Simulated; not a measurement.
**HO+ (singlet): one geometry, many settings**

What do other methods and options give for HO+ (singlet) at this geometry, and how long do they take?

Method: the settings change from run to run; program: unnamed code, Gaussian basis.

12 further runs of the same task are left out: 4 that didn't finish, 8 set aside as unsound or not needed. Runs told in other sessions of the task aren't counted.

### 1 The geometry

The geometry is a PBE0/def2-TZVP stationary point (not a proven minimum) of the parent state, kept for this charge and spin.

2 atoms, charge 1, spin multiplicity 1.

Atoms are counted from 1 here; the program's logs count them from 0.

Bond lengths: O1–H2 0.973 Å.

Geometry (Å):

```
O     0.0000    0.0000    0.0000
H     0.0000    0.0000    0.9731
```

### 2 MRCISD+Q(6,5)/cc-pVDZ

File in.yaml:

```yaml
crystal:
  periodic: [false, false, false]
  atoms:
    - {symbol: O, position_ang: [0.000000, 0.000000, 0.000000]}
    - {symbol: H, position_ang: [0.000000, 0.000000, 0.973108]}
basis:
  gaussian: {orbitals: cc-pVDZ}
total_charge: 1
correlation: {method: fic_mrcisd_q, electrons: outside_noble_gas, active_space: {window: {electrons: 6, orbitals: 5}}}
```

The run is started by

```console
dft run in.yaml --threads 1 --pin off --events-out ev --progress --plain --max-ram 2393MiB
```

Output:

```text
Functional definition: HF
  name "HF"
  cite "Fock, Z. Phys. 61, 126 (1930) doi:10.1007/BF01340294"
  parent pbe
  exchange = exact_x
  correlation = 0
173 factors; integrals over basis functions are off by at most 1.2e-3 eV
mean field evaluation 1: about -2036.1600 eV, gradient 1.6e1 eV
mean field evaluation 2: about -2036.1596 eV, gradient 1.6e1 eV
mean field evaluation 4: about -2036.6269 eV, gradient 5.7e-1 eV
mean field evaluation 8: about -2036.6278 eV, gradient 1.3e-4 eV
mean field evaluation 16: about -2036.6278 eV, gradient 9.3e-5 eV
mean field -2036.62779061 eV, -74.8446908290 hartree, gradient 2.2e-6 eV, S^2 0.000000; 2 other end points of the search recorded, 0 dependent functions left out; unrestricted orbitals would lower it
reference -2036.62779061 eV, -74.8446908290 hartree; 4, 4 occupied and 15, 15 virtual orbitals, 173 factors
state -2038.33724816 eV, -74.9075122353 hartree
contracted CI cycle   1: correlation 0.00000000 eV, 0.0000000000 hartree, residual 1.92e1 eV
contracted CI cycle   2: correlation -2.93537785 eV, -0.1078731463 hartree, residual 2.97e0 eV
contracted CI cycle   3: correlation -3.00569693 eV, -0.1104573248 hartree, residual 4.65e-1 eV
contracted CI cycle   4: correlation -3.00778036 eV, -0.1105338894 hartree, residual 1.01e-1 eV
contracted CI cycle   5: correlation -3.00786845 eV, -0.1105371268 hartree, residual 1.64e-2 eV
contracted CI cycle   6: correlation -3.00787071 eV, -0.1105372098 hartree, residual 2.66e-3 eV
contracted CI cycle   7: correlation -3.00787077 eV, -0.1105372119 hartree, residual 3.84e-4 eV
contracted CI cycle   1: correlation 0.00000000 eV, 0.0000000000 hartree, residual 1.92e1 eV
contracted CI cycle   2: correlation -2.93537785 eV, -0.1078731463 hartree, residual 2.97e0 eV
contracted CI cycle   3: correlation -3.00569693 eV, -0.1104573248 hartree, residual 4.65e-1 eV
contracted CI cycle   4: correlation -3.00778036 eV, -0.1105338894 hartree, residual 1.01e-1 eV
contracted CI cycle   5: correlation -3.00786845 eV, -0.1105371268 hartree, residual 1.64e-2 eV
contracted CI cycle   6: correlation -3.00787071 eV, -0.1105372098 hartree, residual 2.66e-3 eV
contracted CI cycle   7: correlation -3.00787077 eV, -0.1105372119 hartree, residual 3.84e-4 eV
state -2038.33724816 eV, -74.9075122353 hartree; corrected -2041.42569476 eV, -75.0210105544 hartree
Total energy: -2041.42569476 eV, -75.0210105544 hartree
```

It took 0.45 s on 1 thread of AMD EPYC 7B13, shared host.

From the report: 24 determinants; active occupations 2.00, 1.98, 1.00, 1.00, 0.02.

### 3 BCCD on RHF/6-31G

File in.yaml:

```yaml
crystal:
  periodic: [false, false, false]
  atoms:
    - {symbol: O, position_ang: [0.000000, 0.000000, 0.000000]}
    - {symbol: H, position_ang: [0.000000, 0.000000, 0.973108]}
basis:
  gaussian: {orbitals: 6-31G, fitting: {mean_field: def2-universal-jkfit}}
total_charge: 1
magnetization: {spin_polarized: false}
correlation: {method: bccd, electrons: outside_noble_gas}
accuracy: high
scf: {omitted_lower_state_checks: [cluster_reference]}
```

Same command.

Output:

```text
Functional definition: HF
  name "HF"
  cite "Fock, Z. Phys. 61, 126 (1930) doi:10.1007/BF01340294"
  parent pbe
  exchange = exact_x
  correlation = 0
these checks for a lower state are left out or cut short: cluster_reference
95 factors; integrals over basis functions are off by at most 2.5e-2 eV
mean field evaluation 1: about -2035.2323 eV, gradient 1.5e1 eV
mean field evaluation 2: about -2035.6782 eV, gradient 3.7e0 eV
mean field evaluation 4: about -2035.7060 eV, gradient 8.0e-2 eV
mean field evaluation 8: about -2035.7045 eV, gradient 7.2e-1 eV
mean field -2035.70597765 eV, -74.8108148277 hartree, gradient 4.3e-9 eV, S^2 0.000000; 2 other end points of the search recorded, 0 dependent functions left out; unrestricted orbitals would lower it
1 core orbitals not correlated: weight in the atoms' cores, before any rotation towards them, 1.000 or more for the frozen orbitals, at most 0.000 for the correlated occupied ones
reference -2035.70597765 eV, -74.8108148277 hartree; 3, 3 occupied and 7, 7 virtual orbitals, 95 factors
second order -1.91012860 eV of doubles, -0.00000000 eV of singles
cycle   1  -2.22949861 eV  change   -3.2e-1 eV  update   4.5e-2
cycle   2  -2.40084144 eV  change   -1.7e-1 eV  update   2.4e-2
cycle   3  -2.44022618 eV  change   -3.9e-2 eV  update   1.6e-2
cycle   4  -2.46383331 eV  change   -2.4e-2 eV  update   1.4e-2
cycle   5  -2.51142199 eV  change   -4.8e-2 eV  update   1.3e-2
cycle   6  -2.57498773 eV  change   -6.4e-2 eV  update   1.1e-2
cycle   7  -2.66863352 eV  change   -9.4e-2 eV  update   7.8e-3
cycle   8  -2.67692735 eV  change   -8.3e-3 eV  update   1.6e-3
cycle   9  -2.68022488 eV  change   -3.3e-3 eV  update   3.4e-4
cycle  10  -2.68004846 eV  change    1.8e-4 eV  update   4.3e-5
cycle  11  -2.68011420 eV  change   -6.6e-5 eV  update   1.1e-5
cycle  12  -2.68008237 eV  change    3.2e-5 eV  update   2.6e-6
cycle  13  -2.68009972 eV  change   -1.7e-5 eV  update   9.2e-7
cycle  14  -2.68009619 eV  change    3.5e-6 eV  update   2.5e-7
cycle  15  -2.68009746 eV  change   -1.3e-6 eV  update   8.7e-8
cycle  16  -2.68009693 eV  change    5.2e-7 eV  update   1.4e-7
cycle  17  -2.68009700 eV  change   -6.2e-8 eV  update   2.6e-7
cycle  18  -2.68010028 eV  change   -3.3e-6 eV  update   2.5e-7
cycle  19  -2.68010065 eV  change   -3.7e-7 eV  update   2.8e-8
cycle  20  -2.68010074 eV  change   -9.4e-8 eV  update   7.6e-9
cycle  21  -2.68010071 eV  change    3.2e-8 eV  update   7.4e-9
cycle  22  -2.68010068 eV  change    3.3e-8 eV  update   5.2e-9
cycle  23  -2.68010066 eV  change    2.3e-8 eV  update   2.7e-9
cycle  24  -2.68010065 eV  change    8.9e-9 eV  update  9.8e-10
cycle  25  -2.68010064 eV  change    4.3e-9 eV  update  3.2e-10
cycle  26  -2.68010064 eV  change  -4.7e-12 eV  update  3.4e-12
WARN: the results are in doubt because among natural orbitals full CI differs from the method by -0.264 eV
Total energy: -2038.38607830 eV, -74.9093067096 hartree
In doubt: among natural orbitals full CI differs from the method by -0.264 eV
Checks for a lower state left out: cluster_reference
```

Run time: 0.3 s. Hardware: 1 thread of AMD EPYC 7B13, shared host.

From the report: correlation -2.6801 eV; largest double amplitude 0.56. The program marks this result as in doubt; its last lines say why.

### 4 CCSDT on RHF/cc-pVDZ

File in.yaml:

```yaml
crystal:
  periodic: [false, false, false]
  atoms:
    - {symbol: O, position_ang: [0.000000, 0.000000, 0.000000]}
    - {symbol: H, position_ang: [0.000000, 0.000000, 0.973108]}
basis:
  gaussian: {orbitals: cc-pVDZ}
total_charge: 1
magnetization: {spin_polarized: false}
correlation: {method: ccsdt, electrons: valence, diis_vectors: 12}
scf: {lower_state_search: full}
output: {forces: true}
```

Same command.

Output:

```text
Functional definition: HF
  name "HF"
  cite "Fock, Z. Phys. 61, 126 (1930) doi:10.1007/BF01340294"
  parent pbe
  exchange = exact_x
  correlation = 0
275 factors; integrals over basis functions are off by at most 1.7e-7 eV
mean field evaluation 1: about -2036.1600 eV, gradient 1.6e1 eV
mean field evaluation 2: about -2036.1596 eV, gradient 1.6e1 eV
mean field evaluation 4: about -2036.6269 eV, gradient 5.7e-1 eV
mean field evaluation 8: about -2036.6278 eV, gradient 1.3e-4 eV
mean field evaluation 16: about -2035.1446 eV, gradient 2.4e1 eV
mean field evaluation 32: about -2036.6278 eV, gradient 2.0e-4 eV
mean field -2036.62779010 eV, -74.8446908103 hartree, gradient 2.3e-6 eV, S^2 0.000000; 2 other end points of the search recorded, 0 dependent functions left out; unrestricted orbitals would lower it
unrestricted determinant -2039.20429350 eV, -74.9393755639 hartree, S^2 1.0053
1 core orbitals not correlated: weight in the atoms' cores, before any rotation towards them, 1.000 or more for the frozen orbitals, at most 0.000 for the correlated occupied ones
reference -2036.62779010 eV, -74.8446908103 hartree; 3, 3 occupied and 15, 15 virtual orbitals, 275 factors
second order -3.36599866 eV of doubles, -0.00000000 eV of singles
cycle   1  -3.83876066 eV  change   -4.7e-1 eV  update   4.9e-2
cycle   2  -4.11783096 eV  change   -2.8e-1 eV  update   3.0e-2
cycle   3  -4.17827735 eV  change   -6.0e-2 eV  update   2.2e-2
cycle   4  -4.21592588 eV  change   -3.8e-2 eV  update   2.0e-2
cycle   5  -4.26667470 eV  change   -5.1e-2 eV  update   1.8e-2
cycle   6  -4.34143958 eV  change   -7.5e-2 eV  update   1.8e-2
cycle   7  -4.57746744 eV  change   -2.4e-1 eV  update   1.6e-2
cycle   8  -4.76666397 eV  change   -1.9e-1 eV  update   1.0e-2
cycle   9  -4.75889151 eV  change    7.8e-3 eV  update   2.5e-3
cycle  10  -4.79451456 eV  change   -3.6e-2 eV  update   1.4e-3
cycle  11  -4.77352880 eV  change    2.1e-2 eV  update   7.8e-4
cycle  12  -4.78221124 eV  change   -8.7e-3 eV  update   4.7e-4
cycle  13  -4.78090735 eV  change    1.3e-3 eV  update   6.3e-5
cycle  14  -4.78130752 eV  change   -4.0e-4 eV  update   4.7e-5
cycle  15  -4.78147977 eV  change   -1.7e-4 eV  update   2.2e-5
cycle  16  -4.78158871 eV  change   -1.1e-4 eV  update   8.7e-6
cycle  17  -4.78159394 eV  change   -5.2e-6 eV  update   1.9e-6
cycle  18  -4.78159859 eV  change   -4.7e-6 eV  update   6.2e-7
cycle  19  -4.78159542 eV  change    3.2e-6 eV  update   3.1e-7
cycle  20  -4.78159497 eV  change    4.4e-7 eV  update   1.2e-7
WARN: these amplitudes may be one of several solutions (largest doubles amplitude 0.97, level shift 0.00 eV)
the calculation of the forces begins
Total energy: -2041.40938508 eV, -75.0204111845 hartree
Atom 0 at     0.000000     0.000000     0.000000 Å, force     0.000000    -0.000000    -2.697829 eV/Å
Atom 1 at     0.000000     0.000000     0.973108 Å, force    -0.000000     0.000000     2.697829 eV/Å
Dipole moment:     0.000000     0.000000     0.398309 e Å
```

Wall time 0.66 s (1 thread of AMD EPYC 7B13, shared host).

From the report: correlation -4.7816 eV; T1 0.006; largest double amplitude 0.97. The report flags that the cluster equations may have other roots.

### 5 CASSCF(2,6)/cc-pVDZ

File in.yaml:

```yaml
crystal:
  periodic: [false, false, false]
  atoms:
    - {symbol: O, position_ang: [0.000000, 0.000000, 0.000000]}
    - {symbol: H, position_ang: [0.000000, 0.000000, 0.973108]}
basis:
  gaussian: {orbitals: cc-pVDZ}
total_charge: 1
hamiltonian: {pseudopotentials: {relativity: none}}
correlation: {active_space: {window: {electrons: 2, orbitals: 6}}}
output: {forces: true}
```

The command is unchanged.

Output:

```text
Functional definition: HF
  name "HF"
  cite "Fock, Z. Phys. 61, 126 (1930) doi:10.1007/BF01340294"
  parent pbe
  exchange = exact_x
  correlation = 0
173 factors; integrals over basis functions are off by at most 1.2e-3 eV
mean field evaluation 1: about -2036.1600 eV, gradient 1.6e1 eV
mean field evaluation 2: about -2036.1596 eV, gradient 1.6e1 eV
mean field evaluation 4: about -2036.6269 eV, gradient 5.7e-1 eV
mean field evaluation 8: about -2036.6278 eV, gradient 1.3e-4 eV
mean field evaluation 16: about -2036.6278 eV, gradient 9.3e-5 eV
mean field -2036.62779061 eV, -74.8446908290 hartree, gradient 2.2e-6 eV, S^2 0.000000; 2 other end points of the search recorded, 0 dependent functions left out
reference -2036.62779061 eV, -74.8446908290 hartree; 4, 4 occupied and 15, 15 virtual orbitals, 173 factors
state -2038.05429398 eV, -74.8971138608 hartree
the calculation of the forces begins
Total energy: -2038.05429398 eV, -74.8971138608 hartree
Atom 0 at     0.000000     0.000000     0.000000 Å, force     0.000000    -0.000000    -1.828334 eV/Å
Atom 1 at     0.000000     0.000000     0.973108 Å, force    -0.000000     0.000000     1.828334 eV/Å
Dipole moment:    -0.000000    -0.000000     0.422940 e Å
```

It took 0.7 s on 1 thread of AMD EPYC 7B13, shared host.

From the report: 36 determinants; active occupations 1.00, 1.00, 0.00, 0.00, 0.00, 0.00.

### 6 MRCISD+Q(4,5)/def2-SVPD

File in.yaml:

```yaml
crystal:
  periodic: [false, false, false]
  atoms:
    - {symbol: O, position_ang: [0.000000, 0.000000, 0.000000]}
    - {symbol: H, position_ang: [0.000000, 0.000000, 0.973108]}
basis:
  gaussian: {orbitals: def2-SVPD}
total_charge: 1
correlation: {method: fic_mrcisd_q, electrons: outside_noble_gas, active_space: {window: {electrons: 4, orbitals: 5}}}
scf: {lower_state_search: off}
```

Launched as before.

Output:

```text
Functional definition: HF
  name "HF"
  cite "Fock, Z. Phys. 61, 126 (1930) doi:10.1007/BF01340294"
  parent pbe
  exchange = exact_x
  correlation = 0
these checks for a lower state are left out or cut short: stability, starts, cluster_reference, orbital_swaps, neighbouring_geometries, increment
300 factors; integrals over basis functions are off by at most 1.3e-3 eV
mean field evaluation 1: about -2034.1372 eV, gradient 1.7e1 eV
mean field evaluation 2: about -2034.1360 eV, gradient 1.7e1 eV
mean field evaluation 4: about -2034.6753 eV, gradient 6.0e-1 eV
mean field evaluation 8: about -2034.6761 eV, gradient 7.8e-4 eV
mean field -2034.67607972 eV, -74.7729667766 hartree, gradient 7.4e-6 eV, S^2 0.000000; 0 other end points of the search recorded, 0 dependent functions left out
reference -2034.67607972 eV, -74.7729667766 hartree; 4, 4 occupied and 27, 27 virtual orbitals, 300 factors
state -2036.67814041 eV, -74.8465411502 hartree
contracted CI cycle   1: correlation 0.00000000 eV, 0.0000000000 hartree, residual 1.86e1 eV
contracted CI cycle   2: correlation -2.69501015 eV, -0.0990397964 hartree, residual 3.33e0 eV
contracted CI cycle   3: correlation -2.79059646 eV, -0.1025525283 hartree, residual 7.02e-1 eV
contracted CI cycle   4: correlation -2.79604901 eV, -0.1027529058 hartree, residual 2.26e-1 eV
contracted CI cycle   5: correlation -2.79672823 eV, -0.1027778667 hartree, residual 9.14e-2 eV
contracted CI cycle   6: correlation -2.79683925 eV, -0.1027819465 hartree, residual 3.84e-2 eV
contracted CI cycle   7: correlation -2.79685761 eV, -0.1027826213 hartree, residual 1.46e-2 eV
contracted CI cycle   8: correlation -2.79685989 eV, -0.1027827053 hartree, residual 4.42e-3 eV
contracted CI cycle   9: correlation -2.79686010 eV, -0.1027827131 hartree, residual 1.32e-3 eV
contracted CI cycle  10: correlation -2.79686012 eV, -0.1027827137 hartree, residual 3.78e-4 eV
state -2036.67814041 eV, -74.8465411502 hartree; corrected -2039.54847725 eV, -74.9520240832 hartree
Total energy: -2039.54847725 eV, -74.9520240832 hartree
Checks for a lower state left out: stability, starts, cluster_reference, orbital_swaps, neighbouring_geometries, increment
```

Wall time 0.6 s (1 thread of AMD EPYC 7B13, shared host).

From the report: 28 determinants; active occupations 1.98, 1.26, 0.73, 0.02, 0.01.

### 7 BCCD on UHF/def2-SVP

File in.yaml:

```yaml
crystal:
  periodic: [false, false, false]
  atoms:
    - {symbol: O, position_ang: [0.000000, 0.000000, 0.000000]}
    - {symbol: H, position_ang: [0.000000, 0.000000, 0.973108]}
basis:
  gaussian: {orbitals: def2-SVP}
total_charge: 1
magnetization: {spin_polarized: true, initial_magnetization: 0}
correlation: {method: bccd, electrons: outside_noble_gas}
scf: {lower_state_search: full}
output: {forces: true}
```

Launched as before.

Output:

```text
Functional definition: HF
  name "HF"
  cite "Fock, Z. Phys. 61, 126 (1930) doi:10.1007/BF01340294"
  parent pbe
  exchange = exact_x
  correlation = 0
181 factors; integrals over basis functions are off by at most 1.2e-3 eV
mean field evaluation 1: about -2034.1594 eV, gradient 1.1e1 eV
mean field evaluation 2: about -2034.1588 eV, gradient 1.1e1 eV
mean field evaluation 4: about -2034.6245 eV, gradient 4.0e-1 eV
mean field evaluation 8: about -2034.6253 eV, gradient 9.2e-5 eV
mean field evaluation 16: about -2037.1870 eV, gradient 1.5e0 eV
mean field evaluation 32: about -2036.6074 eV, gradient 3.4e0 eV
mean field evaluation 64: about -2033.3927 eV, gradient 6.3e-5 eV
mean field evaluation 96: about -2027.6174 eV, gradient 3.0e1 eV
mean field evaluation 128: about -2037.2072 eV, gradient 1.4e-1 eV
mean field evaluation 160: about -2033.3927 eV, gradient 8.8e-4 eV
mean field evaluation 192: about -2033.3927 eV, gradient 1.1e-2 eV
mean field evaluation 224: about -2033.3927 eV, gradient 1.1e-3 eV
mean field -2037.20794883 eV, -74.8660112502 hartree, gradient 8.5e-7 eV, S^2 1.005258; 12 other end points of the search recorded, 0 dependent functions left out
determinant -2037.20794883 eV, -74.8660112502 hartree, with singles and doubles -2041.03848005 eV, -75.0067806761 hartree
determinant -2034.62531821 eV, -74.7711013258 hartree, with singles and doubles -2038.83698640 eV, -74.9258772770 hartree
determinant -2033.39272310 eV, -74.7258042907 hartree, with singles and doubles -2037.11488663 eV, -74.8625912775 hartree
1 core orbitals not correlated: weight in the atoms' cores, before any rotation towards them, 1.000 or more for the frozen orbitals, at most 0.000 for the correlated occupied ones
reference -2037.20794883 eV, -74.8660112502 hartree; 3, 3 occupied and 15, 15 virtual orbitals, 181 factors
second order -2.86190306 eV of doubles, -0.00000000 eV of singles
cycle   1  -3.83165969 eV  change   -1.1e-3 eV  update   4.6e-3
cycle   2  -3.83410299 eV  change   -2.4e-3 eV  update   3.3e-3
cycle   3  -3.83943790 eV  change   -5.3e-3 eV  update   2.4e-3
cycle   4  -3.84694795 eV  change   -7.5e-3 eV  update   1.8e-3
cycle   5  -3.86305114 eV  change   -1.6e-2 eV  update   1.3e-3
cycle   6  -3.87016643 eV  change   -7.1e-3 eV  update   4.4e-4
cycle   7  -3.87036103 eV  change   -1.9e-4 eV  update   9.4e-5
cycle   8  -3.87029166 eV  change    6.9e-5 eV  update   2.8e-5
cycle   9  -3.87027708 eV  change    1.5e-5 eV  update   4.4e-6
cycle  10  -3.87027903 eV  change   -2.0e-6 eV  update   8.4e-7
WARN: the results are in doubt because among natural orbitals full CI differs from the method by +2.320 eV
the calculation of the forces begins
Total energy: -2041.07822785 eV, -75.0082413811 hartree
Atom 0 at     0.000000     0.000000     0.000000 Å, force    -0.000000     0.000000    -2.661870 eV/Å
Atom 1 at     0.000000     0.000000     0.973108 Å, force    -0.000000     0.000000     2.661871 eV/Å
Dipole moment:     0.000000    -0.000000     0.406040 e Å
In doubt: among natural orbitals full CI differs from the method by +2.320 eV
```

Wall time 0.75 s (1 thread of AMD EPYC 7B13, shared host).

From the report: ⟨S²⟩ of the determinant 1.005 (pure singlet: 0.00); correlation -3.8703 eV; largest double amplitude 0.44. The determinant of BCCD (⟨S²⟩ 1.01) is far from a pure spin state, so its energy mixes those of several spin states; that is harmless only where they are near-degenerate. The program marks this result as in doubt; its last lines say why.

### 8 All runs side by side

Where basis and cores are those of an earlier FCI/cc-pVDZ run (-2041.4173 eV), and the records show the same count of frozen orbitals and kind of state, the miss against it is given; a blank cell means that this couldn't be shown. † marks a result that the program doubts.

```
                  level         correlated  functions  energy (eV)  from FCI (meV)    time
  MRCISD+Q(6,5)/cc-pVDZ  outside noble gas         19   -2041.4257            -8.4  0.45 s
    BCCD on RHF/6-31G †  outside noble gas         11   -2038.3861                   0.3 s
 CCSDT on RHF/cc-pVDZ †            valence         19   -2041.4094             7.9  0.66 s
    CASSCF(2,6)/cc-pVDZ                            19   -2038.0543                   0.7 s
MRCISD+Q(4,5)/def2-SVPD  outside noble gas         31   -2039.5485                   0.6 s
 BCCD on UHF/def2-SVP †  outside noble gas         19   -2041.0782                  0.75 s
```

### 9 Summary of results

| quantity | value |
| --- | --- |
| runs | 6 |
| quickest | BCCD on RHF/6-31G †, 0.3 s |
| slowest | BCCD on UHF/def2-SVP †, 0.75 s |

In words: Total energies in different bases, with other cores or another treatment of relativity can't be set against each other. BCCD on UHF/def2-SVP † took 2 times as long as BCCD on RHF/6-31G †; the jobs differ in more than the method. Among the correlated runs with a miss given, it spans -8 to +8 meV.
